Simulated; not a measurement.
# Zinc-blende CuCl: properties by level of theory

Reference values: lattice constant a 5.409 Å (measured, low temperature, extrapolated to low temperature; as tabulated in arXiv:1206.3780); formation enthalpy -0.711 eV/atom (measured, 298 K, copied from a table, unchecked, not corrected to a static lattice; as tabulated in the CRC Handbook).

| level (code) | lattice constant a (Å) | enthalpy of formation (eV/atom) |
|---|---|---|
| PBEsol | 5.290 | -0.416 |
| PBE-D3(BJ) | 5.336 | -0.388 |
| HSE06 | ? | -0.656 |

Q: Fill in the missing entries.

A: 
- HSE06, lattice constant a (Å): 5.448

Differences from the reference values (errors of the level alone only where the reference is corrected to a static lattice):

| level | lattice constant a (%) | formation enthalpy (eV/atom) |
|---|---|---|
| PBEsol | -2.20 | +0.295 |
| PBE-D3(BJ) | -1.35 | +0.323 |
| HSE06 | +0.72 | +0.055 |

Nearest: lattice constant a, not ranked (one source); formation enthalpy, HSE06.

Caveats: CuCl is an insulator, but its formation enthalpy is taken against fcc Cu, a metal, where hybrids such as HSE06 are sensitive to the k mesh and can open a false gap. The program's density-functional and Hartree–Fock values are scalar-relativistic unless marked +SOC, with PAW data made under PBE.

Differences are worked out from the printed values.

Static lattice: no zero-point or thermal effects.
